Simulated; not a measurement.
# C₂H₃ClO: one molecule under many settings, part 2 of 2

Gaussian basis; the settings change from run to run. Earlier steps stand in the parts before.

**7. PBE0-DH/aug-cc-pVDZ**

Options: atoms shaken by 0.15 Å, the search for lower states set to off.

The input, in.yaml:

```yaml
crystal:
  periodic: [false, false, false]
  atoms:
    - {symbol: O, position_ang: [-1.144311, 1.592089, -0.605140]}
    - {symbol: C, position_ang: [-0.086470, 0.781482, -0.383220]}
    - {symbol: C, position_ang: [0.120156, -0.515539, 0.277065]}
    - {symbol: Cl, position_ang: [0.878725, -1.766691, -0.223590]}
    - {symbol: H, position_ang: [0.645910, 0.892531, -1.561018]}
    - {symbol: H, position_ang: [-0.877516, -0.619774, 0.962820]}
    - {symbol: H, position_ang: [0.678191, -0.102274, 1.276328]}
basis:
  gaussian: {orbitals: aug-cc-pVDZ}
hamiltonian: {xc: {name: PBE0-DH}}
scf: {lower_state_search: off}
output: {forces: true}
```

Run with:

```
> dft run in.yaml --threads 2 --pin off --events-out ev --progress --plain --max-ram 4352MiB
```

The log of the run, cut to the lines that bear on the results:

```text
Functional definition: PBE0-DH
  name "PBE0-DH"
  cite "Brémond & Adamo, J. Chem. Phys. 135, 024106 (2011) doi:10.1063/1.3604569"
  cite "Perdew, Burke & Ernzerhof, Phys. Rev. Lett. 77, 3865 (1996) doi:10.1103/PhysRevLett.77.3865"
[...]
1214 factors; integrals over basis functions are off by at most 9.0e-4 eV
[...]
mean field -16676.48244036 eV, -612.8494259574 hartree, gradient 7.2e-6 eV, S^2 0.000000; 0 other end points of the search recorded, 0 dependent functions left out
8 core orbitals not correlated: weight in the atoms' cores, before any rotation towards them, 1.000 or more for the frozen orbitals, at most 0.000 for the correlated occupied ones
reference -16676.48247321 eV, -612.8494271648 hartree; 12, 12 occupied and 103, 103 virtual orbitals, 1214 factors
second order -22.64373619 eV of doubles, -0.00000000 eV of singles
[...]
Total energy: -16679.31294024 eV, -612.9534449094 hartree
Atom 0 at    -1.144311     1.592089    -0.605140 Å, force     5.676415    -4.748336     3.249510 eV/Å
Atom 1 at    -0.086470     0.781482    -0.383220 Å, force    -3.674917     4.039664    -9.364291 eV/Å
Atom 2 at     0.120156    -0.515539     0.277065 Å, force    -5.323559     8.039685     9.563881 eV/Å
Atom 3 at     0.878725    -1.766691    -0.223590 Å, force     3.412699    -5.927624    -3.429502 eV/Å
Atom 4 at     0.645910     0.892531    -1.561018 Å, force    -1.137562    -0.253644     3.965102 eV/Å
Atom 5 at    -0.877516    -0.619774     0.962820 Å, force     1.672943    -0.639398    -2.080849 eV/Å
Atom 6 at     0.678191    -0.102274     1.276328 Å, force    -0.626020    -0.510348    -1.903850 eV/Å
Dipole moment:     0.338560    -0.404791     0.305544 e Å
Checks for a lower state left out: starts, cluster_reference, orbital_swaps, neighbouring_geometries, increment
```

It took 7 s on 2 threads of Arm Neoverse V2, shared host; peak memory 0.46 GiB.

Largest force 13.581 eV/Å, dipole 2.93 D.

**8. r2SCANh/def2-mTZVPP**

Set apart from the defaults: finite nuclei.

The input, in.yaml:

```yaml
crystal:
  periodic: [false, false, false]
  atoms:
    - {symbol: O, position_ang: [-1.127253, 1.434738, -0.429376]}
    - {symbol: C, position_ang: [-0.200485, 0.686728, -0.541164]}
    - {symbol: C, position_ang: [0.078491, -0.408072, 0.459390]}
    - {symbol: Cl, position_ang: [0.903461, -1.775761, -0.307276]}
    - {symbol: H, position_ang: [0.523470, 0.759331, -1.377971]}
    - {symbol: H, position_ang: [-0.851154, -0.749987, 0.910758]}
    - {symbol: H, position_ang: [0.734669, -0.014977, 1.239839]}
basis:
  gaussian: {orbitals: def2-mTZVPP, nuclear_model: gaussian}
hamiltonian: {xc: {name: r2SCANh}}
output: {forces: true}
```

Launched as before.

The log of the run, cut to the lines that bear on the results:

```text
Functional definition: r2SCANh
  name "r2SCANh"
  cite "Bursch, Neugebauer, Ehlert & Grimme, J. Chem. Phys. 156, 134105 (2022) doi:10.1063/5.0086040"
  cite "Furness, Kaplan, Ning, Perdew & Sun, J. Phys. Chem. Lett. 11, 8208 (2020) doi:10.1021/acs.jpclett.0c02405"
  cite "Furness, Kaplan, Ning, Perdew & Sun, J. Phys. Chem. Lett. 11, 9248 (2020) doi:10.1021/acs.jpclett.0c03077"
  parent r2scan
[...]
953 factors; integrals over basis functions are off by at most 9.1e-4 eV
[...]
mean field -16690.38755564 eV, -613.3604295189 hartree, gradient 5.1e-5 eV, S^2 0.000000; 0 other end points of the search recorded, 0 dependent functions left out
[...]
reference -16690.38756244 eV, -613.3604297687 hartree; 20, 20 occupied and 84, 84 virtual orbitals, 953 factors
Total energy: -16690.38756244 eV, -613.3604297687 hartree
Atom 0 at    -1.127253     1.434738    -0.429376 Å, force    -0.227457     0.164370     0.060524 eV/Å
Atom 1 at    -0.200485     0.686728    -0.541164 Å, force     0.246452    -0.114698    -0.135927 eV/Å
Atom 2 at     0.078491    -0.408072     0.459390 Å, force    -0.207563     0.263957     0.257451 eV/Å
Atom 3 at     0.903461    -1.775761    -0.307276 Å, force     0.200136    -0.325714    -0.182455 eV/Å
Atom 4 at     0.523470     0.759331    -1.377971 Å, force    -0.011409     0.000336     0.010007 eV/Å
Atom 5 at    -0.851154    -0.749987     0.910758 Å, force     0.019632     0.015036    -0.002479 eV/Å
Atom 6 at     0.734669    -0.014977     1.239839 Å, force    -0.019790    -0.003287    -0.007122 eV/Å
Dipole moment:     0.218253    -0.067534     0.177004 e Å
```

Run time: 2.5 s. Hardware: 2 threads of Arm Neoverse V2, shared host.

Largest force 0.424 eV/Å, dipole 1.39 D.

**9. B97M-V/pcseg-2**

This run has high accuracy.

in.yaml: that of step 8 with these lines changed.

```diff
@@ -11,4 +11,5 @@
 basis:
-  gaussian: {orbitals: def2-mTZVPP, nuclear_model: gaussian}
-hamiltonian: {xc: {name: r2SCANh}}
+  gaussian: {orbitals: pcseg-2}
+hamiltonian: {xc: {name: B97M-V}}
+accuracy: high
 output: {forces: true}
```

The command is unchanged.

The log of the run, cut to the lines that bear on the results:

```text
Functional definition: B97M-V
  name "B97M-V"
  cite "Mardirossian & Head-Gordon, J. Chem. Phys. 142, 074111 (2015) doi:10.1063/1.4907719"
  cite "Becke, J. Chem. Phys. 107, 8554 (1997) doi:10.1063/1.475007"
  cite "Vydrov & Van Voorhis, J. Chem. Phys. 133, 244103 (2010) doi:10.1063/1.3521275"
  # Of w^i u^j: cxij and so on, Table III.
[...]
  gx(w, u) = cx00 + cx01*u + cx02*u^2 + (cx10 + cx11*u)*w
  gss(w, u) = css00 + css02*u^2 + css10*w + (css32*w^3 + css42*w^4)*u^2
  gos(w, u) = cos00 + cos01*u + cos03*u^3 + cos10*w + cos32*w^3*u^2
[...]
      + integral(e_c_pw_mod_opposite_spin*gos(b97_w_opposite, b97_u_opposite)) + vv10(b, c)
2962 factors; integrals over basis functions are off by at most 3.4e-9 eV
[...]
mean field -16690.16835366 eV, -613.3523739946 hartree, gradient 1.0e-7 eV, S^2 0.000000; 0 other end points of the search recorded, 0 dependent functions left out
[...]
reference -16690.16835920 eV, -613.3523741980 hartree; 20, 20 occupied and 146, 146 virtual orbitals, 2962 factors
Total energy: -16690.16835920 eV, -613.3523741980 hartree
Atom 0 at    -1.127253     1.434738    -0.429376 Å, force     0.075028    -0.073613     0.004541 eV/Å
Atom 1 at    -0.200485     0.686728    -0.541164 Å, force     0.047852     0.024477    -0.056027 eV/Å
Atom 2 at     0.078491    -0.408072     0.459390 Å, force    -0.130991     0.160162     0.192610 eV/Å
Atom 3 at     0.903461    -1.775761    -0.307276 Å, force     0.051744    -0.079977    -0.043870 eV/Å
Atom 4 at     0.523470     0.759331    -1.377971 Å, force    -0.106727    -0.038603     0.148815 eV/Å
Atom 5 at    -0.851154    -0.749987     0.910758 Å, force     0.222179     0.092660    -0.087823 eV/Å
Atom 6 at     0.734669    -0.014977     1.239839 Å, force    -0.159086    -0.085107    -0.158246 eV/Å
Dipole moment:     0.208427    -0.072654     0.181089 e Å
```

Run time: 40 s. Hardware: 2 threads of Arm Neoverse V2, shared host; peak memory 0.8 GiB.

Largest force 0.283 eV/Å, dipole 1.37 D.

**10. HF/cc-pVTZ**

Options: atoms shaken by 0.15 Å, the search for lower states set to off.

The input, in.yaml:

```yaml
crystal:
  periodic: [false, false, false]
  atoms:
    - {symbol: O, position_ang: [-0.993047, 1.550014, -0.543413]}
    - {symbol: C, position_ang: [-0.186065, 0.678063, -0.651604]}
    - {symbol: C, position_ang: [0.110043, -0.354163, 0.454359]}
    - {symbol: Cl, position_ang: [0.911194, -1.561201, -0.313738]}
    - {symbol: H, position_ang: [0.680787, 0.826110, -1.332510]}
    - {symbol: H, position_ang: [-0.595443, -0.596577, 0.927724]}
    - {symbol: H, position_ang: [0.876118, -0.048294, 1.151256]}
basis:
  gaussian: {orbitals: cc-pVTZ}
hamiltonian: {xc: {name: HF}}
scf: {lower_state_search: off}
output: {forces: true}
```

Same command.

The log of the run, cut to the lines that bear on the results:

```text
Functional definition: HF
  name "HF"
  cite "Fock, Z. Phys. 61, 126 (1930) doi:10.1007/BF01340294"
  parent pbe
[...]
1201 factors; their error is unknown
[...]
mean field -16648.99133142 eV, -611.8391463379 hartree, gradient 1.7e-6 eV, S^2 0.000000; 0 other end points of the search recorded, 0 dependent functions left out
[...]
reference -16648.99133142 eV, -611.8391463379 hartree; 20, 20 occupied and 146, 146 virtual orbitals, 1201 factors
Total energy: -16648.99133142 eV, -611.8391463379 hartree
Atom 0 at    -0.993047     1.550014    -0.543413 Å, force     0.105566    -1.722266    -0.571467 eV/Å
Atom 1 at    -0.186065     0.678063    -0.651604 Å, force     1.231671     3.474155     2.425389 eV/Å
Atom 2 at     0.110043    -0.354163     0.454359 Å, force     8.560666     6.169018    -5.712923 eV/Å
Atom 3 at     0.911194    -1.561201    -0.313738 Å, force     1.984525    -4.850074    -2.246274 eV/Å
Atom 4 at     0.680787     0.826110    -1.332510 Å, force    -0.970281    -0.764359    -0.339204 eV/Å
Atom 5 at    -0.595443    -0.596577     0.927724 Å, force   -10.459122    -3.769054     6.374661 eV/Å
Atom 6 at     0.876118    -0.048294     1.151256 Å, force    -0.453024     1.462581     0.069819 eV/Å
Dipole moment:     0.246689    -0.168485     0.201116 e Å
Checks for a lower state left out: stability, starts, cluster_reference, orbital_swaps, neighbouring_geometries, increment
```

Run time: 1.5 s. Hardware: 2 threads of Arm Neoverse V2, shared host; peak memory 0.34 GiB.

Largest force 12.815 eV/Å, dipole 1.73 D.

**11. The runs in one table**

```csv
level,charge,multiplicity,geometry,functions,energy (eV),time
revPBE/def2-SVPD,0,1,relaxed,114,-16682.113,1.2 s
B2GP-PLYP/def2-SVP,1,2,relaxed,75,-16663.804,2.2 s
r2SCAN/def2-TZVPP,0,1,relaxed,177,-16689.363,3.8 s
r2SCANh/pcseg-2,0,3,scaled,166,-16684.978,11 s
revPBE/cc-pVTZ-DK,0,1,relaxed,166,-16731.731,1.2 s
PBE0-DH/aug-cc-pVDZ,0,1,shaken,123,-16679.313,7 s
r2SCANh/def2-mTZVPP,0,1,relaxed,104,-16690.388,2.5 s
B97M-V/pcseg-2,0,1,relaxed,166,-16690.168,40 s
HF/cc-pVTZ,0,1,shaken,166,-16648.991,1.5 s
```

**12. What came out**

This closing draws on all 2 parts.

```
                                         quantity                    value
                                             runs                        9
                                         quickest  revPBE/def2-SVPD, 1.2 s
                                          slowest     B97M-V/pcseg-2, 40 s
spread of total energies, same state and geometry                  49.6 eV
                  dipole, same state and geometry           1.25 to 1.39 D
```

**Reading.** Run time spans a factor of 32, from revPBE/def2-SVPD to B97M-V/pcseg-2. The jobs differ in tasks and options as well as level. Total energies at one charge and spin differ by 50 eV between levels, so only differences within one level mean anything. Some of these runs are scalar-relativistic and others not, which shifts the totals of all-electron atoms past neon by eV; core potentials, where a basis has them, take the core out of the total altogether. At the PBE0-D4/def2-TZVP geometry and in the same state, runs without warnings or point charges leave forces up to 1.85 eV/Å (revPBE/def2-SVPD), against 13.6 eV/Å where the atoms were moved. At that geometry and state the dipole changes by 11 % between the lowest and highest value.
